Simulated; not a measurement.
# SiH3 (doublet): correlated methods under varied settings at distance H1–H2 along a hydrogen transfer = 1.384 Å

What do other methods and options give for SiH3 (doublet) at this geometry, and how long do they take?

Program: an electronic-structure code, Gaussian basis. Level of theory: the settings change from run to run. These are calculated values, not measurements.

5 further runs of the same task are left out: 5 that didn't finish.

## (1) What is computed

The geometry derives from fragments relaxed apart (PBE0/def2-TZVP) and kept rigid, so it is no stationary point. A hydrogen atom is moved between rigid fragments.

4 atoms, charge 0, spin multiplicity 2.

Atoms are counted from 1 here; the program's logs count them from 0.

Bond lengths: H2–Si3 1.440 Å, Si3–H4 1.532 Å. Angles: H2–Si3–H4 105.0°.

## (2) NEVPT2(3,3)/6-31G*

Input file in.yaml:

```yaml
crystal:
  periodic: [false, false, false]
  atoms:
    - {symbol: H, position_ang: [-2.698691, 0.047936, 0.000000]}
    - {symbol: H, position_ang: [-1.314691, 0.047936, 0.000000]}
    - {symbol: Si, position_ang: [0.125309, 0.047936, 0.000000]}
    - {symbol: H, position_ang: [0.521743, -1.431577, 0.000000]}
basis:
  gaussian: {orbitals: "6-31G*"}
magnetization: {spin_polarized: false, initial_magnetization: 1}
correlation: {method: sc_nevpt2, electrons: outside_noble_gas, active_space: {window: {electrons: 3, orbitals: 3}}}
accuracy: high
output: {forces: true}
```

Launch:

```sh
$ dft run in.yaml --threads 1 --pin off --events-out ev --progress --plain --max-ram 2393MiB
```

The program printed, cut to the lines that bear on the results:

```text
Functional definition: HF
  name "HF"
  cite "Fock, Z. Phys. 61, 126 (1930) doi:10.1007/BF01340294"
  parent pbe
[...]
460 factors; integrals over basis functions are off by at most 3.8e-9 eV
[...]
mean field -7904.23149134 eV, -290.4751496262 hartree, gradient 1.6e-8 eV, S^2 0.750000; 1 other end points of the search recorded, 0 dependent functions left out
reference -7904.23149134 eV, -290.4751496262 hartree; 9, 8 occupied and 16, 17 virtual orbitals, 460 factors
state -7904.72732030 eV, -290.4933710042 hartree
state -7904.72732030 eV, -290.4933710042 hartree; corrected -7906.24702991 eV, -290.5492193023 hartree
state -7904.62779829 eV, -290.4897136378 hartree
state -7904.62779829 eV, -290.4897136378 hartree; corrected -7906.18547571 eV, -290.5469572274 hartree
state -7904.72732030 eV, -290.4933710042 hartree; corrected -7906.24702991 eV, -290.5492193023 hartree
[...]
Total energy: -7906.24702991 eV, -290.5492193023 hartree
Atom 0 at    -2.698691     0.047936     0.000000 Å, force    -0.791319     0.006276     0.000000 eV/Å
Atom 1 at    -1.314691     0.047936     0.000000 Å, force    -1.297167    -0.634164    -0.000000 eV/Å
Atom 2 at     0.125309     0.047936     0.000000 Å, force     2.724273     0.513919     0.000000 eV/Å
Atom 3 at     0.521743    -1.431577     0.000000 Å, force    -0.635786     0.113969    -0.000000 eV/Å
Dipole moment:    -0.029375    -0.127390     0.000000 e Å
```

Run time: 0.54 s. Hardware: 1 thread of Arm Neoverse V2, shared host.

From the report: 4 determinants; active occupations 1.92, 1.00, 0.08.

## (3) MP2 on ROHF/6-31G*

Edit in.yaml of step 2 so:

```diff
@@ -10,4 +10,2 @@
 magnetization: {spin_polarized: false, initial_magnetization: 1}
-correlation: {method: sc_nevpt2, electrons: outside_noble_gas, active_space: {window: {electrons: 3, orbitals: 3}}}
-accuracy: high
-output: {forces: true}
+correlation: {method: mp2, electrons: valence}
```

The command is unchanged.

The program printed, cut to the lines that bear on the results:

```text
Functional definition: HF
  name "HF"
  cite "Fock, Z. Phys. 61, 126 (1930) doi:10.1007/BF01340294"
  parent pbe
[...]
261 factors; integrals over basis functions are off by at most 9.8e-4 eV
[...]
mean field -7904.23146345 eV, -290.4751486012 hartree, gradient 2.9e-6 eV, S^2 0.750000; 1 other end points of the search recorded, 0 dependent functions left out
[...]
5 core orbitals not correlated: weight in the atoms' cores, before any rotation towards them, 1.000 or more for the frozen orbitals, at most 0.000 for the correlated occupied ones
reference -7904.23146345 eV, -290.4751486012 hartree; 4, 3 occupied and 16, 17 virtual orbitals, 261 factors
second order -1.88285459 eV of doubles, -0.02806728 eV of singles
Total energy: -7906.14238531 eV, -290.5453736844 hartree
```

Wall time 0.21 s (1 thread of Arm Neoverse V2, shared host).

## (4) CISD/cc-pVTZ

Edit in.yaml of step 3 so:

```diff
@@ -8,4 +8,5 @@
 basis:
-  gaussian: {orbitals: "6-31G*"}
+  gaussian: {orbitals: cc-pVTZ}
 magnetization: {spin_polarized: false, initial_magnetization: 1}
-correlation: {method: mp2, electrons: valence}
+correlation: {active_space: {ras: {orbitals: [3, 1, 67], electrons: 7, max_holes: 2, max_particles: 2}, fixed_orbitals: true}}
+scf: {lower_state_search: off}
```

The command is unchanged.

The program printed:

```text
Functional definition: HF
  name "HF"
  cite "Fock, Z. Phys. 61, 126 (1930) doi:10.1007/BF01340294"
  parent pbe
  exchange = exact_x
  correlation = 0
these checks for a lower state are left out or cut short: stability, starts, cluster_reference, orbital_swaps, neighbouring_geometries, increment
428 factors; integrals over basis functions are off by at most 1.4e-3 eV
mean field evaluation 1: about -7903.5541 eV, gradient 9.4e0 eV
mean field evaluation 2: about -7903.5561 eV, gradient 9.5e0 eV
mean field evaluation 4: about -7904.8934 eV, gradient 2.7e0 eV
mean field evaluation 8: about -7905.1135 eV, gradient 2.2e-1 eV
mean field -7905.11397764 eV, -290.5075803996 hartree, gradient 2.4e-6 eV, S^2 0.750000; 0 other end points of the search recorded, 0 dependent functions left out
reference -7905.11397764 eV, -290.5075803996 hartree; 9, 8 occupied and 67, 68 virtual orbitals, 428 factors
state -7908.89265862 eV, -290.6464443643 hartree
Total energy: -7908.89265862 eV, -290.6464443643 hartree
Checks for a lower state left out: stability, starts, cluster_reference, orbital_swaps, neighbouring_geometries, increment
```

It took 2.5 s on 1 thread of Arm Neoverse V2, shared host.

From the report: 60,607 determinants.

## (5) All runs side by side

Where basis and cores are those of an earlier UCCSDT(Q)/cc-pVTZ run (-7909.2469 eV), and the state is the same kind, the miss against it is given.

| level | correlated | functions | energy (eV) | from UCCSDT(Q) (meV) | time |
| --- | --- | --- | --- | --- | --- |
| NEVPT2(3,3)/6-31G* | outside noble gas | 25 | -7906.2470 |  | 0.54 s |
| MP2 on ROHF/6-31G* | valence | 25 | -7906.1424 |  | 0.21 s |
| CISD/cc-pVTZ | outside noble gas | 76 | -7908.8927 | 354.3 | 2.5 s |

## (6) Results

```
quantity                       value
    runs                           3
quickest  MP2 on ROHF/6-31G*, 0.21 s
 slowest         CISD/cc-pVTZ, 2.5 s
```

What this shows: Total energies in different bases, with other cores or another treatment of relativity can't be set against each other. CISD/cc-pVTZ took 12 times as long as MP2 on ROHF/6-31G*; the jobs differ in more than the method.
